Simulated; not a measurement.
# C2H3NO: reading failed and doubtful runs

3 inputs were typed for C2H3NO. Each is run as it stands; the log then has to tell whether the result can be used.

Computed with an electronic-structure code, Gaussian basis. Level: the settings change from run to run.

## (1) The relaxed structure

The geometry comes from an earlier relaxation with PBE0-D4 in a triple-zeta def2 set; it is a stationary point, not always the lowest conformer.

SMILES `C1=NCO1`, 7 atoms, charge 0, spin multiplicity 1.

Atoms are counted from 1 here; the program's logs count them from 0.

Bond lengths: C1–N2 1.278 Å, C1–O4 1.355 Å, C1–H5 1.086 Å, N2–C3 1.459 Å, C3–O4 1.467 Å, C3–H6 1.090 Å, C3–H7 1.090 Å. Angles: N2–C1–O4 104.4°, N2–C1–H5 133.0°, O4–C1–H5 122.7°, C1–N2–C3 84.0°, N2–C3–O4 90.6°, N2–C3–H6 115.0°, N2–C3–H7 115.0°, O4–C3–H6 110.9°, O4–C3–H7 110.9°, H6–C3–H7 112.5°, C1–O4–C3 81.1°.

## (2) Input 1

Contents of in.yaml:

```yaml
crystal:
  periodic: [false, false, false]
  atoms:
    - {symbol: C, position_ang: [-0.927905, 0.309892, -0.313862]}
    - {symbol: N, position_ang: [-0.411338, 0.498660, 0.839276]}
    - {symbol: C, position_ang: [0.721798, -0.232772, 0.282189]}
    - {symbol: O, position_ang: [0.016884, -0.380694, -0.996063]}
    - {symbol: H, position_ang: [-1.881019, 0.588386, -0.752656]}
    - {symbol: H, position_ang: [0.910394, -1.205542, 0.737079]}
    - {symbol: H, position_ang: [1.632385, 0.353971, 0.158336]}
basis:
  gaussian: {orbitals: "6-31++G**"}
total_charge: 1
magnetization: {spin_polarized: true, initial_magnetization: 1}
hamiltonian: {xc: {name: wB97M-V}, dispersion: rvv10}
accuracy: high
output: {forces: true}
```

The run is started by

```console
dft run in.yaml --threads 2 --pin off --events-out ev --progress --plain --max-ram 4352MiB
```

Output:

```text
Error: invalid value for `hamiltonian.dispersion`: this functional's text states its nonlocal part
```

It took 0.05 s on 2 threads of Arm Neoverse V1, shared host.

**Diagnosis.** The program refused the input. The dispersion term doesn't go with the functional. It also asks for charge 1 and multiplicity 2, another species or state than the molecule above. Fix: leave the dispersion key out, since this functional holds its own nonlocal correlation, and set charge and spin to those of the species named.

## (3) Input 2

Contents of in.yaml:

```yaml
crystal:
  periodic: [false, false, false]
  atoms:
    - {symbol: C, position_ang: [-0.927905, 0.309892, -0.313862]}
    - {symbol: N, position_ang: [-0.411338, 0.498660, 0.839276]}
    - {symbol: C, position_ang: [0.721798, -0.232772, 0.282189]}
    - {symbol: O, position_ang: [0.016884, -0.380694, -0.996063]}
    - {symbol: H, position_ang: [-1.881019, 0.588386, -0.752656]}
    - {symbol: H, position_ang: [0.910394, -1.205542, 0.737079]}
    - {symbol: h, position_ang: [1.632385, 0.353971, 0.158336]}
basis:
  gaussian: {orbitals: def2-TZVP}
total_charge: 1
magnetization: {spin_polarized: true, initial_magnetization: 1}
hamiltonian: {xc: {name: wB97}}
output: {forces: true}
```

Launched as before.

Output:

```text
Error: YAML parse error: error: line 10 column 16: `h` is not an element symbol (H … Og, case-exact)
  --> <input>:10:16
   |
 8 |     - {symbol: H, position_ang: [-1.881019, 0.588386, -0.752656]}
 9 |     - {symbol: H, position_ang: [0.910394, -1.205542, 0.737079]}
10 |     - {symbol: h, position_ang: [1.632385, 0.353971, 0.158336]}
   |                ^ `h` is not an element symbol (H … Og, case-exact)
11 | basis:
12 |   gaussian: {orbitals: def2-TZVP}
   |
```

It took 0.05 s on 2 threads of Arm Neoverse V1, shared host.

What is wrong: Refused before any calculation. An element symbol is wrong. It also asks for charge 1 and multiplicity 2, another species or state than the molecule above. Fix: correct the symbol, and set charge and spin to those of the species named.

## (4) Input 3

Contents of in.yaml:

```yaml
crystal:
  periodic: [false, false, false]
  atoms:
    - {symbol: C, position_ang: [-2.096857, 0.962866, -0.223351]}
    - {symbol: N, position_ang: [-0.976644, 1.597336, 2.084895]}
    - {symbol: C, position_ang: [1.782307, -0.504068, 0.527768]}
    - {symbol: O, position_ang: [0.226404, -1.042540, -2.032575]}
    - {symbol: H, position_ang: [-4.303911, 1.088321, -1.669667]}
    - {symbol: H, position_ang: [2.215976, -2.628909, 1.644385]}
    - {symbol: H, position_ang: [3.288722, 0.944640, 0.223499]}
basis:
  gaussian: {orbitals: STO-3G}
hamiltonian: {xc: {name: B97M-V}}
output: {forces: true}
```

The command is unchanged.

Output, shortened:

```text
Functional definition: B97M-V
  name "B97M-V"
  cite "Mardirossian & Head-Gordon, J. Chem. Phys. 142, 074111 (2015) doi:10.1063/1.4907719"
  cite "Becke, J. Chem. Phys. 107, 8554 (1997) doi:10.1063/1.475007"
  cite "Vydrov & Van Voorhis, J. Chem. Phys. 133, 244103 (2010) doi:10.1063/1.3521275"
  # Of w^i u^j: cxij and so on, Table III.
[...]
  gx(w, u) = cx00 + cx01*u + cx02*u^2 + (cx10 + cx11*u)*w
  gss(w, u) = css00 + css02*u^2 + css10*w + (css32*w^3 + css42*w^4)*u^2
  gos(w, u) = cos00 + cos01*u + cos03*u^3 + cos10*w + cos32*w^3*u^2
[...]
      + integral(e_c_pw_mod_opposite_spin*gos(b97_w_opposite, b97_u_opposite)) + vv10(b, c)
288 factors; integrals over basis functions are off by at most 2.3e-5 eV
[...]
mean field -5543.38372550 eV, -203.7155944717 hartree, gradient 1.3e-8 eV, S^2 0.000000; 20 other end points of the search recorded, 0 dependent functions left out
[...]
reference -5543.38376736 eV, -203.7155960100 hartree; 15, 15 occupied and 8, 8 virtual orbitals, 288 factors
Total energy: -5543.38376736 eV, -203.7155960100 hartree
Atom 0 at    -2.096857     0.962866    -0.223351 Å, force     0.318620     0.627009     1.671420 eV/Å
Atom 1 at    -0.976644     1.597336     2.084895 Å, force    -1.690928    -0.750914    -3.000454 eV/Å
Atom 2 at     1.782307    -0.504068     0.527768 Å, force     2.437365     0.493356    -0.128113 eV/Å
Atom 3 at     0.226404    -1.042540    -2.032575 Å, force     0.348373     0.219359     0.741200 eV/Å
Atom 4 at    -4.303911     1.088321    -1.669667 Å, force     1.481731     0.033529     1.243635 eV/Å
Atom 5 at     2.215976    -2.628909     1.644385 Å, force    -0.190665     2.408321    -1.223518 eV/Å
Atom 6 at     3.288722     0.944640     0.223499 Å, force    -2.704497    -3.030659     0.695829 eV/Å
Dipole moment:    -0.119482     0.154574     0.058377 e Å
```

Run time: 63 s. Hardware: 2 threads of Arm Neoverse V1, shared host.

**Diagnosis.** The run converged, but a converged run isn't a right one. The geometry is stretched to more than twice its size. The shortest distance is 2.11 Å (C3–H7), against 1.09 Å in the relaxed molecule. Its coordinates are also moved off the relaxed structure. Its energy is no property of the relaxed molecule. Cure: use the relaxed coordinates.

## (5) How the tries ended

```csv
input,level,ended,cause,time
1,wB97M-V/6-31++G**,refused,the dispersion term doesn't go with the functional,0.05 s
2,wB97/def2-TZVP,refused,an element symbol is wrong,0.05 s
3,B97M-V/STO-3G,converged,the geometry is stretched to more than twice its size,63 s
```

In words: 2 refused, 1 converged. A refusal costs next to no computing time. The dangerous case is the input that converges on a wrong geometry, charge, spin, basis or grid: often only a look at the input shows it.
